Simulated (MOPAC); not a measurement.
# C4H10S (1-butanethiol) at PM3

What is the adiabatic ionisation energy of C4H10S (1-butanethiol) at PM3? 

The calculation is run with MOPAC 23.2.5.

3 further runs of the same task are left out: 3 set aside as unsound or not needed.

**Experimental background.**

CRC Handbook of Chemistry and Physics quotes, for the gas at 298.15 K: heat of formation -21 kcal/mol.

How close the calculation comes is told below.

**1. The molecule**

The species is C4H10S (15 atoms), meant as a singlet with charge 0. SMILES: `CCCCS`. All atoms were displaced at random from a relaxed shape. The run starts from this shape.

Bond lengths: C1–C2 1.521 Å, C2–C3 1.530 Å, C3–C4 1.503 Å, C4–S5 1.829 Å, C1–H6 1.088 Å, C1–H7 1.080 Å, C1–H8 1.109 Å, C2–H9 1.102 Å, C2–H10 1.070 Å, C3–H11 1.105 Å, C3–H12 1.065 Å, C4–H13 1.095 Å, C4–H14 1.093 Å, S5–H15 1.334 Å. Some angles: C1–C2–C3 113.5°, C2–C3–C4 112.8°, C3–C4–S5 114.3°, C1–C2–H9 109.1°, C1–C2–H10 110.6°, C3–C2–H9 108.7°, C3–C2–H10 108.3°, C2–C1–H6 111.4°, C2–C1–H7 111.3°, C2–C1–H8 110.1°.

**2. A geometry optimisation at PM3**

input.mop

```
PM3 BONDS GNORM=0.01 GRADIENTS CYCLES=300 EF DISP THREADS=1 AUX(PRECISION=6)
optimise of C4H10S

C     -2.189292 +1     0.025009 +1     0.137757 +1
C     -0.855904 +1     0.023429 +1    -0.593686 +1
C      0.352217 +1     0.105682 +1     0.341205 +1
C      1.661909 +1     0.063408 +1    -0.394753 +1
S      3.134410 +1     0.214272 +1     0.680097 +1
H     -2.252525 +1    -0.795092 +1     0.850444 +1
H     -3.016591 +1    -0.011399 +1    -0.555010 +1
H     -2.300889 +1     0.959540 +1     0.724429 +1
H     -0.776275 +1    -0.896101 +1    -1.194898 +1
H     -0.803565 +1     0.839737 +1    -1.282786 +1
H      0.306522 +1    -0.740298 +1     1.050272 +1
H      0.279089 +1     0.970064 +1     0.958287 +1
H      1.748214 +1     0.911652 +1    -1.082541 +1
H      1.755385 +1    -0.837264 +1    -1.007261 +1
H      2.930609 +1    -0.907739 +1     1.373100 +1
```

Command:

```console
$ mopac input.mop
```

input.out:

```text
MOPAC v23.2.5
PM3 CALCULATION RESULTS
[...]
 *  GNORM      - EXIT WHEN GRADIENT NORM DROPS BELOW 0.010
[...]
           Empirical Formula: C4 H10 S  =    15 atoms
      MOLECULAR POINT GROUP   :   C1
[...]
 CYCLE:     1 TIME:   0.008 TIME LEFT:  2.00D  GRAD.:    78.054 HEAT: -18.05626
[...]
 CYCLE:    82 TIME:   0.000 TIME LEFT:  2.00D  GRAD.:     0.022 HEAT: -20.72747
[...]
     SCF FIELD WAS ACHIEVED
[...]
                              SUM =        -20.72747 KCAL/MOL = FINAL HEAT OF FORMATION
          TOTAL ENERGY            =       -815.12035 EV
          ELECTRONIC ENERGY       =      -3224.77224 EV
          CORE-CORE REPULSION     =       2409.65188 EV
          COSMO AREA              =        141.92 SQUARE ANGSTROMS
          COSMO VOLUME            =        130.93 CUBIC ANGSTROMS
          GRADIENT NORM           =          0.02162          =       0.00558 PER ATOM
          IONIZATION POTENTIAL    =          9.254353 EV
          HOMO LUMO ENERGIES (EV) =         -9.254  0.375
          NO. OF FILLED LEVELS    =         16
          MOLECULAR WEIGHT        =         90.1830         POINT GROUP:  C1
[...]
              NET ATOMIC CHARGES AND DIPOLE CONTRIBUTIONS
  ATOM NO.   TYPE          CHARGE      No. of ELECS.   s-Pop       p-Pop
    1          C          -0.109669        4.1097     1.13806     2.97161
    2          C          -0.096902        4.0969     1.15883     2.93807
    3          C          -0.107727        4.1077     1.16560     2.94212
    4          C          -0.172094        4.1721     1.17177     3.00032
    5          S          -0.020212        6.0202     1.89219     4.12802
    6          H           0.038771        0.9612     0.96123
    7          H           0.039985        0.9600     0.96002
    8          H           0.040677        0.9593     0.95932
    9          H           0.049215        0.9508     0.95079
   10          H           0.051574        0.9484     0.94843
   11          H           0.053145        0.9469     0.94686
   12          H           0.069876        0.9301     0.93012
[...]
 DIPOLE           X         Y         Z       TOTAL
 POINT-CHG.    -0.656     0.161    -0.430     0.801
 HYBRID        -1.116    -1.229     0.161     1.668
 SUM           -1.772    -1.068    -0.269     2.086
[...]
 * JOB ENDED NORMALLY *
[...]
```

Run time: 0.28 s. Hardware: 1 thread of Arm Neoverse N1, shared host.

Step by step:

| step | energy from the first frame kept (eV) | largest force (eV/Å) |
| --- | --- | --- |
| 0 | 0.0000 | 1.5892 |
| 4 | -0.1047 | 0.3498 |
| 8 | -0.1115 | 0.1982 |
| 12 | -0.1145 | 0.1106 |
| 16 | -0.1154 | 0.0249 |
| 20 | -0.1156 | 0.0088 |
| 24 | -0.1157 | 0.0074 |
| 28 | -0.1157 | 0.0055 |
| 32 | -0.1158 | 0.0058 |
| 36 | -0.1158 | 0.0066 |
| 40 | -0.1158 | 0.0056 |
| 44 | -0.1158 | 0.0020 |
| 48 | -0.1158 | 0.0015 |
| 52 | -0.1158 | 0.0010 |
| 56 | -0.1158 | 0.0019 |
| 60 | -0.1158 | 0.0033 |
| 64 | -0.1158 | 0.0309 |
| 68 | -0.1158 | 0.0016 |
| 72 | -0.1158 | 0.0020 |
| 76 | -0.1158 | 0.0004 |
| 80 | -0.1158 | 0.0351 |
| 81 | -0.1158 | 0.0004 |

After the run. Bond lengths: C1–C2 1.512 Å, C2–C3 1.522 Å, C3–C4 1.517 Å, C4–S5 1.817 Å, C1–H6 1.098 Å, C1–H7 1.097 Å, C1–H8 1.098 Å, C2–H9 1.108 Å, C2–H10 1.108 Å, C3–H11 1.109 Å, C3–H12 1.109 Å, C4–H13 1.108 Å, C4–H14 1.106 Å, S5–H15 1.308 Å. Some angles: C1–C2–C3 111.3°, C2–C3–C4 111.1°, C3–C4–S5 114.7°, C1–C2–H9 110.0°, C1–C2–H10 110.0°, C3–C2–H9 110.0°, C3–C2–H10 109.9°, C2–C1–H6 111.7°, C2–C1–H7 111.2°, C2–C1–H8 111.7°.

**3. The doublet cation: a geometry optimisation at PM3**

mol.mop

```
PM3 GNORM=0.05 CYCLES=300 UHF DOUBLET CHARGE=1 DISP THREADS=1 AUX(PRECISION=6)
C4H10S

C     -2.159022 +1     0.040180 +1     0.140344 +1
C     -0.842036 +1     0.021660 +1    -0.602012 +1
C      0.335570 +1     0.078521 +1     0.359804 +1
C      1.653716 +1     0.057881 +1    -0.389856 +1
S      3.127120 +1     0.211030 +1     0.663009 +1
H     -2.253530 +1    -0.817425 +1     0.819778 +1
H     -3.007363 +1     0.002884 +1    -0.554822 +1
H     -2.270271 +1     0.949631 +1     0.745841 +1
H     -0.774074 +1    -0.888958 +1    -1.230128 +1
H     -0.792991 +1     0.874401 +1    -1.308224 +1
H      0.285025 +1    -0.775386 +1     1.065775 +1
H      0.266342 +1     0.989806 +1     0.987817 +1
H      1.714137 +1     0.915122 +1    -1.088836 +1
H      1.718680 +1    -0.850959 +1    -1.016280 +1
H      2.958511 +1    -0.821155 +1     1.448186 +1
```

Command:

```console
$ mopac mol.mop
```

mol.out:

```text
MOPAC v23.2.5
PM3 CALCULATION RESULTS
[...]
 *  GNORM      - EXIT WHEN GRADIENT NORM DROPS BELOW 0.050
[...]
           Empirical Formula: C4 H10 S  =    15 atoms
      MOLECULAR POINT GROUP   :   C1
[...]
 CYCLE:     1 TIME:   0.008 TIME LEFT:  2.00D  GRAD.:    27.258 HEAT:  186.0796
[...]
 CYCLE:    74 TIME:   0.008 TIME LEFT:  2.00D  GRAD.:     0.038 HEAT:  183.6874
[...]
     SCF FIELD WAS ACHIEVED
[...]
                              SUM =        183.68740 KCAL/MOL = FINAL HEAT OF FORMATION
          TOTAL ENERGY            =       -806.25609 EV
          ELECTRONIC ENERGY       =      -3221.08038 EV
          CORE-CORE REPULSION     =       2414.82430 EV
          COSMO AREA              =        141.63 SQUARE ANGSTROMS
          COSMO VOLUME            =        130.82 CUBIC ANGSTROMS
          GRADIENT NORM           =          0.03825          =       0.00988 PER ATOM
          IONIZATION POTENTIAL    =         15.270541 EV
          ALPHA SOMO LUMO (EV)    =        -15.271 -6.519
          BETA  SOMO LUMO (EV)    =        -15.271 -8.497
          NO. OF ALPHA ELECTRONS  =         16
          NO. OF BETA  ELECTRONS  =         15
          MOLECULAR WEIGHT        =         90.1830         POINT GROUP:  Cs
[...]
              NET ATOMIC CHARGES AND DIPOLE CONTRIBUTIONS
  ATOM NO.   TYPE          CHARGE      No. of ELECS.   s-Pop       p-Pop
    1          C          -0.116065        4.1161     1.13770     2.97836
    2          C          -0.088531        4.0885     1.15944     2.92909
    3          C          -0.109973        4.1100     1.16892     2.94106
    4          C          -0.276342        4.2763     1.19399     3.08235
    5          S           0.796167        5.2038     1.84970     3.35413
    6          H           0.050684        0.9493     0.94932
    7          H           0.067974        0.9320     0.93203
    8          H           0.050766        0.9492     0.94923
    9          H           0.063062        0.9369     0.93694
   10          H           0.063275        0.9367     0.93672
   11          H           0.076508        0.9235     0.92349
   12          H           0.076673        0.9233     0.92333
[...]
 DIPOLE           X         Y         Z       TOTAL
 POINT-CHG.     7.215     0.050     0.682     7.247
 HYBRID        -1.280    -0.033     0.792     1.505
 SUM            5.935     0.017     1.475     6.115
[...]
                    (S**2)  =    0.772147
[...]
 * JOB ENDED NORMALLY *
[...]
```

Run time: 0.33 s. Hardware: 1 thread of Arm Neoverse N1, shared host.

Steps, from the record of the run:

| step | energy from the first frame kept (eV) | largest force (eV/Å) |
| --- | --- | --- |
| 0 | 0.0000 | 0.7924 |
| 3 | -0.0236 | 0.2930 |
| 6 | -0.0290 | 0.2059 |
| 9 | -0.0356 | 0.3286 |
| 12 | -0.0548 | 0.2700 |
| 15 | -0.0704 | 0.2189 |
| 18 | -0.0819 | 0.1604 |
| 21 | -0.0957 | 0.2198 |
| 24 | -0.0994 | 0.0508 |
| 27 | -0.1002 | 0.0260 |
| 30 | -0.1009 | 0.0220 |
| 33 | -0.1012 | 0.0117 |
| 36 | -0.1015 | 0.0189 |
| 39 | -0.1018 | 0.0218 |
| 42 | -0.1022 | 0.0133 |
| 45 | -0.1025 | 0.0236 |
| 48 | -0.1030 | 0.0197 |
| 51 | -0.1032 | 0.0182 |
| 54 | -0.1035 | 0.0136 |
| 57 | -0.1036 | 0.0075 |
| 60 | -0.1037 | 0.0060 |
| 63 | -0.1037 | 0.0041 |
| 66 | -0.1037 | 0.0062 |
| 69 | -0.1037 | 0.0041 |
| 72 | -0.1037 | 0.0012 |
| 73 | -0.1037 | 0.0006 |

After the run. Bond lengths: C1–C2 1.512 Å, C2–C3 1.524 Å, C3–C4 1.519 Å, C4–S5 1.765 Å, C1–H6 1.098 Å, C1–H7 1.098 Å, C1–H8 1.098 Å, C2–H9 1.109 Å, C2–H10 1.109 Å, C3–H11 1.109 Å, C3–H12 1.109 Å, C4–H13 1.121 Å, C4–H14 1.121 Å, S5–H15 1.299 Å. Some angles: C1–C2–C3 110.7°, C2–C3–C4 110.3°, C3–C4–S5 118.5°, C1–C2–H9 110.0°, C1–C2–H10 110.1°, C3–C2–H9 110.0°, C3–C2–H10 110.0°, C2–C1–H6 111.8°, C2–C1–H7 110.8°, C2–C1–H8 111.9°.

**4. Results**

Level: PM3.

```
                                                               quantity           value
                                    run 1, PM3: total energy at the end    -29.95512 Eh
                                              run 1, PM3: dipole moment          2.09 D
                                                run 1, PM3: HOMO energy        -9.25 eV
                                                run 1, PM3: LUMO energy         0.38 eV
                                              run 1, PM3: HOMO–LUMO gap         9.63 eV
                                          run 1, PM3: heat of formation  -20.7 kcal/mol
                                doublet cation: total energy at the end    -29.62936 Eh
                             doublet cation: HOMO energy (over α and β)       -15.27 eV
                             doublet cation: LUMO energy (over α and β)        -8.50 eV
                                      doublet cation: heat of formation  183.7 kcal/mol
                                                   doublet cation: ⟨S²⟩           0.772
adiabatic ionisation energy (to the doublet cation, no zero-point term)        8.864 eV
```

In words: The adiabatic ionisation energy (to the doublet cation, no zero-point term) is 8.86 eV (204 kcal/mol). The optimisation (run 1, PM3) took 81 steps and changed the energy by -0.116 eV. The measured heat of formation at 298 K is -21.0 kcal/mol (CRC Handbook of Chemistry and Physics); the method is off by +0.3 kcal/mol. The optimisation (doublet cation) took 73 steps and changed the energy by -0.104 eV.
